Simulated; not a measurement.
# Si₂ (singlet): the correlation ladder at distance Si1–Si2 = 2.505 Å, cc-pVDZ

Aim: climb from Hartree-Fock through coupled cluster and multireference methods for Si₂ (singlet) at one geometry and basis, and see what each rung misses.

The runs use an electronic-structure code, Gaussian basis; cc-pVDZ, core rule «outside noble gas», up to 10 orbitals frozen.

To be run: UHF; CCSD(T) on RHF; CCSD(T) on UHF; BCCD(T) on RHF; CISD; CCSDT(Q) on RHF; CCSDT(Q) on UHF; CCSDTQ on RHF; CASSCF and MRCISD+Q, 2 electrons in 2 orbitals; CASSCF and NEVPT2, 2 electrons in 2 orbitals; CASSCF and MRCISD+Q, 8 electrons in 8 orbitals; CASSCF and NEVPT2, 8 electrons in 8 orbitals.

25 further runs of the same task are left out: 1 for a known fault of the program, 16 that didn't finish, 8 set aside as unsound or not needed.

## (1) The system

The geometry derives from a PBE0/def2-TZVP stationary point (not a proven minimum). One bond is set to the value named and the two fragments are kept rigid.

2 atoms, charge 0, spin multiplicity 1.

Atoms are counted from 1 here; the program's logs count them from 0.

Bond lengths: Si1–Si2 2.505 Å.

In the tables R marks a restricted determinant and U an unrestricted one; 'pair' is the active space of 2 electrons in 2 orbitals; 'valence' is the active space of 8 electrons in 8 orbitals; energies count from the table's Hartree-Fock row.

## (2) UHF

in.yaml reads:

```yaml
crystal:
  periodic: [false, false, false]
  atoms:
    - {symbol: Si, position_ang: [0.000000, 0.000000, 0.000000]}
    - {symbol: Si, position_ang: [0.000000, 0.000000, 2.505000]}
basis:
  gaussian: {orbitals: cc-pVDZ}
magnetization: {spin_polarized: true, initial_magnetization: 0}
hamiltonian: {xc: hf}
output: {orbitals: {seedname: orbitals}}
```

Started as:

```bash
$ dft run in.yaml --threads 1 --pin off --events-out ev --progress --plain --max-ram 2393MiB
```

Log:

```text
Functional definition: HF
  name "HF"
  cite "Fock, Z. Phys. 61, 126 (1930) doi:10.1007/BF01340294"
  parent pbe
  exchange = exact_x
  correlation = 0
370 factors; integrals over basis functions are off by at most 1.3e-3 eV
mean field evaluation 1: about -15719.8256 eV, gradient 3.4e0 eV
mean field evaluation 2: about -15719.9018 eV, gradient 3.7e0 eV
mean field evaluation 4: about -15720.1372 eV, gradient 2.6e-1 eV
mean field evaluation 8: about -15720.1420 eV, gradient 1.5e-5 eV
mean field evaluation 16: about -15720.2475 eV, gradient 7.6e-1 eV
mean field evaluation 32: about -15721.1661 eV, gradient 1.4e-5 eV
mean field evaluation 64: about -15720.1308 eV, gradient 2.7e-5 eV
mean field evaluation 96: about -15721.1351 eV, gradient 8.8e-2 eV
mean field evaluation 128: about -15721.0653 eV, gradient 3.3e-1 eV
mean field evaluation 160: about -15717.5556 eV, gradient 5.7e0 eV
mean field evaluation 192: about -15720.9416 eV, gradient 7.8e-1 eV
mean field evaluation 224: about -15721.0678 eV, gradient 1.6e-1 eV
mean field evaluation 256: about -15720.9192 eV, gradient 4.4e-2 eV
mean field evaluation 288: about -15720.9197 eV, gradient 7.1e-2 eV
mean field evaluation 320: about -15720.1420 eV, gradient 2.8e-3 eV
mean field -15721.16608478 eV, -577.7421974264 hartree, gradient 2.5e-6 eV, S^2 1.775640; 10 other end points of the search recorded, 0 dependent functions left out
reference -15721.16608478 eV, -577.7421974264 hartree; 14, 14 occupied and 22, 22 virtual orbitals, 370 factors
Total energy: -15721.16608478 eV, -577.7421974264 hartree
```

It took 1.5 s on 1 thread of Arm Neoverse V1, shared host.

From the report: ⟨S²⟩ of the determinant 1.776 (pure singlet: 0.00). The determinant is far from a pure spin state, so its energy mixes those of several spin states (harmless only where they are near-degenerate, as at dissociation).

The unrestricted solution breaks the spin symmetry, so the restricted determinant is unstable here.

## (3) CCSD(T) on RHF

in.yaml reads:

```yaml
crystal:
  periodic: [false, false, false]
  atoms:
    - {symbol: Si, position_ang: [0.000000, 0.000000, 0.000000]}
    - {symbol: Si, position_ang: [0.000000, 0.000000, 2.505000]}
basis:
  gaussian: {orbitals: cc-pVDZ}
magnetization: {spin_polarized: false}
correlation: {method: ccsd_t, electrons: outside_noble_gas}
output: {forces: true}
```

The command is unchanged.

Log (excerpt; [...] marks lines left out):

```text
Functional definition: HF
  name "HF"
  cite "Fock, Z. Phys. 61, 126 (1930) doi:10.1007/BF01340294"
  parent pbe
[...]
370 factors; integrals over basis functions are off by at most 1.3e-3 eV
[...]
mean field -15720.14201072 eV, -577.7045633989 hartree, gradient 1.0e-6 eV, S^2 0.000000; 3 other end points of the search recorded, 0 dependent functions left out; unrestricted orbitals would lower it
[...]
determinant -15720.14201072 eV, -577.7045633989 hartree, with singles and doubles -15725.20365613 eV, -577.8905754368 hartree
determinant -15718.18676320 eV, -577.6327093781 hartree, with singles and doubles -15724.24816474 eV, -577.8554617760 hartree
unrestricted determinant -15721.16608477 eV, -577.7421974263 hartree, S^2 1.7757
10 core orbitals not correlated: weight in the atoms' cores, before any rotation towards them, 1.000 or more for the frozen orbitals, at most 0.000 for the correlated occupied ones
reference -15720.14201072 eV, -577.7045633989 hartree; 4, 4 occupied and 22, 22 virtual orbitals, 370 factors
second order -4.04608561 eV of doubles, -0.00000000 eV of singles
cycle   1  -5.06152218 eV  change    1.2e-4 eV  update   2.7e-3
[...]
cycle  11  -5.06191587 eV  change   -2.9e-8 eV  update   6.2e-7
perturbative correction -0.29056468 eV, -0.0106780550 hartree
[...]
Total energy: -15725.49449126 eV, -577.9012634310 hartree
Atom 0 at     0.000000     0.000000     0.000000 Å, force     0.000000    -0.000000     1.242581 eV/Å
Atom 1 at     0.000000     0.000000     2.505000 Å, force     0.000000     0.000000    -1.242581 eV/Å
Dipole moment:    -0.000000    -0.000000    -0.000000 e Å
```

Wall time 0.9 s (1 thread of Arm Neoverse V1, shared host).

From the report: correlation -5.3525 eV; T1 0.022; largest double amplitude 0.22.

## (4) CCSD(T) on UHF

Changes to in.yaml since step 3:

```diff
@@ -7,3 +7,3 @@
   gaussian: {orbitals: cc-pVDZ}
-magnetization: {spin_polarized: false}
+magnetization: {spin_polarized: true, initial_magnetization: 0}
 correlation: {method: ccsd_t, electrons: outside_noble_gas}
```

Same command.

Log (excerpt; [...] marks lines left out):

```text
Functional definition: HF
  name "HF"
  cite "Fock, Z. Phys. 61, 126 (1930) doi:10.1007/BF01340294"
  parent pbe
[...]
370 factors; integrals over basis functions are off by at most 1.3e-3 eV
[...]
mean field -15721.16608478 eV, -577.7421974264 hartree, gradient 9.8e-8 eV, S^2 1.775640; 38 other end points of the search recorded, 0 dependent functions left out
determinant -15721.16608478 eV, -577.7421974264 hartree, with singles and doubles -15725.19572398 eV, -577.8902839359 hartree
determinant -15721.07316275 eV, -577.7387826049 hartree, with singles and doubles -15725.47015464 eV, -577.9003690763 hartree
determinant -15720.93338910 eV, -577.7336460180 hartree, with singles and doubles -15725.07703193 eV, -577.8859220835 hartree
determinant -15720.91983953 eV, -577.7331480804 hartree, with singles and doubles -15725.53030456 eV, -577.9025795455 hartree
[...]
determinant -15720.24686175 eV, -577.7084166033 hartree, with singles and doubles -15725.12935663 eV, -577.8878449807 hartree
10 core orbitals not correlated: weight in the atoms' cores, before any rotation towards them, 1.000 or more for the frozen orbitals, at most 0.000 for the correlated occupied ones
reference -15720.91930464 eV, -577.7331284236 hartree; 4, 4 occupied and 22, 22 virtual orbitals, 370 factors
second order -3.71768318 eV of doubles, -0.00000000 eV of singles
cycle   1  -4.61606328 eV  change   -6.1e-8 eV  update   9.0e-7
perturbative correction -0.27828412 eV, -0.0102267527 hartree
WARN: the results are in doubt because among natural orbitals full CI differs from the method by +0.370 eV
[...]
Total energy: -15725.81365204 eV, -577.9129923731 hartree
Atom 0 at     0.000000     0.000000     0.000000 Å, force     0.000000    -0.000000     1.627807 eV/Å
Atom 1 at     0.000000     0.000000     2.505000 Å, force    -0.000000    -0.000000    -1.627807 eV/Å
Dipole moment:    -0.000000     0.000000    -0.000000 e Å
In doubt: among natural orbitals full CI differs from the method by +0.370 eV
```

Wall time 11 s (1 thread of Arm Neoverse V1, shared host).

From the report: ⟨S²⟩ of the determinant 1.013 (pure singlet: 0.00); correlation -4.8943 eV; T1 0.019; largest double amplitude 0.15. The determinant is far from a pure spin state, so its energy mixes those of several spin states (harmless only where they are near-degenerate, as at dissociation). The program marks this result as in doubt; its last lines say why.

## (5) BCCD(T) on RHF

in.yaml reads:

```yaml
crystal:
  periodic: [false, false, false]
  atoms:
    - {symbol: Si, position_ang: [0.000000, 0.000000, 0.000000]}
    - {symbol: Si, position_ang: [0.000000, 0.000000, 2.505000]}
basis:
  gaussian: {orbitals: cc-pVDZ}
magnetization: {spin_polarized: false}
correlation: {method: bccd_t, electrons: outside_noble_gas}
```

Launched as before.

Log (excerpt; [...] marks lines left out):

```text
Functional definition: HF
  name "HF"
  cite "Fock, Z. Phys. 61, 126 (1930) doi:10.1007/BF01340294"
  parent pbe
[...]
370 factors; integrals over basis functions are off by at most 1.3e-3 eV
[...]
mean field -15720.14201072 eV, -577.7045633989 hartree, gradient 1.0e-6 eV, S^2 0.000000; 3 other end points of the search recorded, 0 dependent functions left out; unrestricted orbitals would lower it
[...]
determinant -15720.14201072 eV, -577.7045633989 hartree, with singles and doubles -15725.20365613 eV, -577.8905754368 hartree
determinant -15718.18676320 eV, -577.6327093781 hartree, with singles and doubles -15724.24816474 eV, -577.8554617760 hartree
unrestricted determinant -15721.16608477 eV, -577.7421974263 hartree, S^2 1.7757
10 core orbitals not correlated: weight in the atoms' cores, before any rotation towards them, 1.000 or more for the frozen orbitals, at most 0.000 for the correlated occupied ones
reference -15720.14201072 eV, -577.7045633989 hartree; 4, 4 occupied and 22, 22 virtual orbitals, 370 factors
second order -4.04608561 eV of doubles, -0.00000000 eV of singles
cycle   1  -5.04428253 eV  change    1.7e-2 eV  update   6.2e-3
[...]
cycle  10  -5.04607603 eV  change    4.6e-6 eV  update   8.3e-6
perturbative correction -0.30533139 eV, -0.0112207217 hartree
Total energy: -15725.49341814 eV, -577.9012239944 hartree
```

It took 0.75 s on 1 thread of Arm Neoverse V1, shared host.

From the report: correlation -5.3514 eV; largest double amplitude 0.22.

## (6) CISD

Changes to in.yaml since step 5:

```diff
@@ -7,3 +7,2 @@
   gaussian: {orbitals: cc-pVDZ}
-magnetization: {spin_polarized: false}
-correlation: {method: bccd_t, electrons: outside_noble_gas}
+correlation: {active_space: {ras: {orbitals: [4, 0, 22], electrons: 8, max_holes: 2, max_particles: 2}, fixed_orbitals: true}}
```

Launched as before.

Log:

```text
Functional definition: HF
  name "HF"
  cite "Fock, Z. Phys. 61, 126 (1930) doi:10.1007/BF01340294"
  parent pbe
  exchange = exact_x
  correlation = 0
370 factors; integrals over basis functions are off by at most 1.3e-3 eV
mean field evaluation 1: about -15719.9185 eV, gradient 5.0e0 eV
mean field evaluation 2: about -15719.9195 eV, gradient 5.0e0 eV
mean field evaluation 4: about -15720.1416 eV, gradient 2.8e-1 eV
mean field evaluation 8: about -15720.1420 eV, gradient 5.0e-4 eV
mean field evaluation 16: about -15720.1420 eV, gradient 2.3e-6 eV
mean field -15720.14201072 eV, -577.7045633989 hartree, gradient 1.0e-6 eV, S^2 0.000000; 2 other end points of the search recorded, 0 dependent functions left out
reference -15720.14201072 eV, -577.7045633989 hartree; 14, 14 occupied and 22, 22 virtual orbitals, 370 factors
state -15724.71030808 eV, -577.8724452304 hartree
Total energy: -15724.71030808 eV, -577.8724452304 hartree
```

It took 0.87 s on 1 thread of Arm Neoverse V1, shared host.

From the report: 1,475 determinants.

## (7) CCSDT(Q) on RHF

in.yaml reads:

```yaml
crystal:
  periodic: [false, false, false]
  atoms:
    - {symbol: Si, position_ang: [0.000000, 0.000000, 0.000000]}
    - {symbol: Si, position_ang: [0.000000, 0.000000, 2.505000]}
basis:
  gaussian: {orbitals: cc-pVDZ}
magnetization: {spin_polarized: false}
correlation: {method: ccsdt_q, electrons: outside_noble_gas}
```

Launched as before.

Log (excerpt; [...] marks lines left out):

```text
Functional definition: HF
  name "HF"
  cite "Fock, Z. Phys. 61, 126 (1930) doi:10.1007/BF01340294"
  parent pbe
[...]
661 factors; integrals over basis functions are off by at most 1.3e-7 eV
[...]
mean field -15720.14201555 eV, -577.7045635764 hartree, gradient 1.6e-6 eV, S^2 0.000000; 3 other end points of the search recorded, 0 dependent functions left out; unrestricted orbitals would lower it
[...]
determinant -15720.14201555 eV, -577.7045635764 hartree, with singles and doubles -15725.20368308 eV, -577.8905764273 hartree
determinant -15718.18679165 eV, -577.6327104235 hartree, with singles and doubles -15724.24818146 eV, -577.8554623903 hartree
unrestricted determinant -15721.16610769 eV, -577.7421982685 hartree, S^2 1.7757
10 core orbitals not correlated: weight in the atoms' cores, before any rotation towards them, 1.000 or more for the frozen orbitals, at most 0.000 for the correlated occupied ones
reference -15720.14201555 eV, -577.7045635764 hartree; 4, 4 occupied and 22, 22 virtual orbitals, 661 factors
second order -4.04613526 eV of doubles, -0.00000000 eV of singles
cycle   1  -4.64359052 eV  change   -6.0e-1 eV  update   1.1e-1
[...]
cycle  30  -5.41209211 eV  change   -1.5e-7 eV  update   3.0e-7
perturbative correction -0.06271949 eV, -0.0023048988 hartree
Total energy: -15725.61682715 eV, -577.9057591919 hartree
```

Wall time 2.1 s (1 thread of Arm Neoverse V1, shared host).

From the report: correlation -5.4748 eV; T1 0.022; largest double amplitude 0.38.

## (8) CCSDT(Q) on UHF

Changes to in.yaml since step 7:

```diff
@@ -7,3 +7,3 @@
   gaussian: {orbitals: cc-pVDZ}
-magnetization: {spin_polarized: false}
+magnetization: {spin_polarized: true, initial_magnetization: 0}
 correlation: {method: ccsdt_q, electrons: outside_noble_gas}
```

Same command.

Log (excerpt; [...] marks lines left out):

```text
Functional definition: HF
  name "HF"
  cite "Fock, Z. Phys. 61, 126 (1930) doi:10.1007/BF01340294"
  parent pbe
[...]
661 factors; integrals over basis functions are off by at most 1.3e-7 eV
[...]
mean field -15721.16610771 eV, -577.7421982691 hartree, gradient 1.6e-6 eV, S^2 1.775643; 38 other end points of the search recorded, 0 dependent functions left out
determinant -15721.16610771 eV, -577.7421982691 hartree, with singles and doubles -15725.19575096 eV, -577.8902849272 hartree
determinant -15721.07318434 eV, -577.7387833984 hartree, with singles and doubles -15725.47019166 eV, -577.9003704368 hartree
determinant -15720.93341619 eV, -577.7336470135 hartree, with singles and doubles -15725.07705840 eV, -577.8859230560 hartree
determinant -15720.91987041 eV, -577.7331492153 hartree, with singles and doubles -15725.53033998 eV, -577.9025808468 hartree
[...]
determinant -15720.91933549 eV, -577.7331295573 hartree, with singles and doubles -15725.53540435 eV, -577.9027669593 hartree
determinant -15720.24689538 eV, -577.7084178393 hartree, with singles and doubles -15725.12938285 eV, -577.8878459444 hartree
[...]
10 core orbitals not correlated: weight in the atoms' cores, before any rotation towards them, 1.000 or more for the frozen orbitals, at most 0.000 for the correlated occupied ones
reference -15720.91933549 eV, -577.7331295573 hartree; 4, 4 occupied and 22, 22 virtual orbitals, 661 factors
second order -3.71769104 eV of doubles, -0.00000000 eV of singles
cycle   1  -4.30542852 eV  change   -5.9e-1 eV  update   1.0e-1
[...]
cycle  23  -5.04605158 eV  change   -1.6e-7 eV  update   2.0e-7
perturbative correction -0.08524046 eV, -0.0031325293 hartree
WARN: the results are in doubt because among natural orbitals full CI differs from the method by +0.528 eV
Total energy: -15726.05062753 eV, -577.9217010619 hartree
In doubt: among natural orbitals full CI differs from the method by +0.528 eV
```

Wall time 19 s (1 thread of Arm Neoverse V1, shared host).

From the report: ⟨S²⟩ of the determinant 1.013 (pure singlet: 0.00); correlation -5.1313 eV; T1 0.019; largest double amplitude 0.61. The determinant is far from a pure spin state, so its energy mixes those of several spin states (harmless only where they are near-degenerate, as at dissociation). The program marks this result as in doubt; its last lines say why.

## (9) CCSDTQ on RHF

in.yaml reads:

```yaml
crystal:
  periodic: [false, false, false]
  atoms:
    - {symbol: Si, position_ang: [0.000000, 0.000000, 0.000000]}
    - {symbol: Si, position_ang: [0.000000, 0.000000, 2.505000]}
basis:
  gaussian: {orbitals: cc-pVDZ}
magnetization: {spin_polarized: false}
correlation: {method: ccsdtq, electrons: outside_noble_gas}
```

The command is unchanged.

Log (excerpt; [...] marks lines left out):

```text
Functional definition: HF
  name "HF"
  cite "Fock, Z. Phys. 61, 126 (1930) doi:10.1007/BF01340294"
  parent pbe
[...]
661 factors; integrals over basis functions are off by at most 1.3e-7 eV
[...]
mean field -15720.14201555 eV, -577.7045635764 hartree, gradient 1.6e-6 eV, S^2 0.000000; 3 other end points of the search recorded, 0 dependent functions left out; unrestricted orbitals would lower it
[...]
determinant -15720.14201555 eV, -577.7045635764 hartree, with singles and doubles -15725.20368308 eV, -577.8905764273 hartree
determinant -15718.18679165 eV, -577.6327104235 hartree, with singles and doubles -15724.24818146 eV, -577.8554623903 hartree
unrestricted determinant -15721.16610769 eV, -577.7421982685 hartree, S^2 1.7757
10 core orbitals not correlated: weight in the atoms' cores, before any rotation towards them, 1.000 or more for the frozen orbitals, at most 0.000 for the correlated occupied ones
reference -15720.14201555 eV, -577.7045635764 hartree; 4, 4 occupied and 22, 22 virtual orbitals, 661 factors
second order -4.04613526 eV of doubles, -0.00000000 eV of singles
cycle   1  -4.64359052 eV  change   -6.0e-1 eV  update   1.1e-1
[...]
cycle  38  -5.51290895 eV  change   -4.9e-7 eV  update   4.4e-7
WARN: these amplitudes may be one of several solutions (largest doubles amplitude 0.93, level shift 0.00 eV)
Total energy: -15725.65492450 eV, -577.9071592436 hartree
```

Wall time 48 s (1 thread of Arm Neoverse V1, shared host); peak memory 0.25 GiB.

From the report: correlation -5.5129 eV; T1 0.022; largest double amplitude 0.93. The report flags that the cluster equations may have other roots.

## (10) CASSCF and MRCISD+Q, 2 electrons in 2 orbitals

Changes to in.yaml since step 9:

```diff
@@ -7,3 +7,2 @@
   gaussian: {orbitals: cc-pVDZ}
-magnetization: {spin_polarized: false}
-correlation: {method: ccsdtq, electrons: outside_noble_gas}
+correlation: {method: fic_mrcisd_q, electrons: outside_noble_gas, active_space: {window: {electrons: 2, orbitals: 2}}}
```

Same command.

Log (excerpt; [...] marks lines left out):

```text
Functional definition: HF
  name "HF"
  cite "Fock, Z. Phys. 61, 126 (1930) doi:10.1007/BF01340294"
  parent pbe
[...]
370 factors; integrals over basis functions are off by at most 1.3e-3 eV
[...]
mean field -15720.14201072 eV, -577.7045633989 hartree, gradient 1.0e-6 eV, S^2 0.000000; 2 other end points of the search recorded, 0 dependent functions left out; unrestricted orbitals would lower it
reference -15720.14201072 eV, -577.7045633989 hartree; 14, 14 occupied and 22, 22 virtual orbitals, 370 factors
state -15720.93744924 eV, -577.7337952254 hartree
contracted CI cycle   1: correlation 0.00000000 eV, 0.0000000000 hartree, residual 1.18e1 eV
contracted CI cycle   2: correlation -3.86306459 eV, -0.1419650052 hartree, residual 2.23e0 eV
contracted CI cycle   3: correlation -4.02339585 eV, -0.1478570703 hartree, residual 7.30e-1 eV
contracted CI cycle   4: correlation -4.04108641 eV, -0.1485071866 hartree, residual 2.48e-1 eV
contracted CI cycle   5: correlation -4.04323216 eV, -0.1485860413 hartree, residual 9.12e-2 eV
contracted CI cycle   6: correlation -4.04366581 eV, -0.1486019778 hartree, residual 6.10e-2 eV
contracted CI cycle   7: correlation -4.04386992 eV, -0.1486094786 hartree, residual 3.63e-2 eV
contracted CI cycle   8: correlation -4.04392278 eV, -0.1486114210 hartree, residual 1.57e-2 eV
contracted CI cycle   9: correlation -4.04393446 eV, -0.1486118504 hartree, residual 8.93e-3 eV
contracted CI cycle  10: correlation -4.04393820 eV, -0.1486119878 hartree, residual 4.77e-3 eV
contracted CI cycle  11: correlation -4.04393907 eV, -0.1486120197 hartree, residual 2.12e-3 eV
contracted CI cycle  12: correlation -4.04393927 eV, -0.1486120269 hartree, residual 1.05e-3 eV
state -15720.93744924 eV, -577.7337952254 hartree; corrected -15725.54518392 eV, -577.9031263517 hartree
Total energy: -15725.54518392 eV, -577.9031263517 hartree
```

It took 0.87 s on 1 thread of Arm Neoverse V1, shared host.

From the report: 2 determinants; active occupations 1.78, 0.22.

## (11) CASSCF and NEVPT2, 2 electrons in 2 orbitals

in.yaml reads:

```yaml
crystal:
  periodic: [false, false, false]
  atoms:
    - {symbol: Si, position_ang: [0.000000, 0.000000, 0.000000]}
    - {symbol: Si, position_ang: [0.000000, 0.000000, 2.505000]}
basis:
  gaussian: {orbitals: cc-pVDZ}
correlation: {method: sc_nevpt2, electrons: outside_noble_gas, active_space: {window: {electrons: 2, orbitals: 2}}}
```

The command is unchanged.

Log:

```text
Functional definition: HF
  name "HF"
  cite "Fock, Z. Phys. 61, 126 (1930) doi:10.1007/BF01340294"
  parent pbe
  exchange = exact_x
  correlation = 0
370 factors; integrals over basis functions are off by at most 1.3e-3 eV
mean field evaluation 1: about -15719.9185 eV, gradient 5.0e0 eV
mean field evaluation 2: about -15719.9195 eV, gradient 5.0e0 eV
mean field evaluation 4: about -15720.1416 eV, gradient 2.8e-1 eV
mean field evaluation 8: about -15720.1420 eV, gradient 5.0e-4 eV
mean field evaluation 16: about -15720.1420 eV, gradient 2.3e-6 eV
mean field -15720.14201072 eV, -577.7045633989 hartree, gradient 1.0e-6 eV, S^2 0.000000; 2 other end points of the search recorded, 0 dependent functions left out; unrestricted orbitals would lower it
reference -15720.14201072 eV, -577.7045633989 hartree; 14, 14 occupied and 22, 22 virtual orbitals, 370 factors
state -15720.93744924 eV, -577.7337952254 hartree
state -15720.93744924 eV, -577.7337952254 hartree; corrected -15724.37383866 eV, -577.8600802073 hartree
Total energy: -15724.37383866 eV, -577.8600802073 hartree
```

Run time: 0.75 s. Hardware: 1 thread of Arm Neoverse V1, shared host.

From the report: 2 determinants; active occupations 1.78, 0.22.

(Part 1 of 2 ends here.)
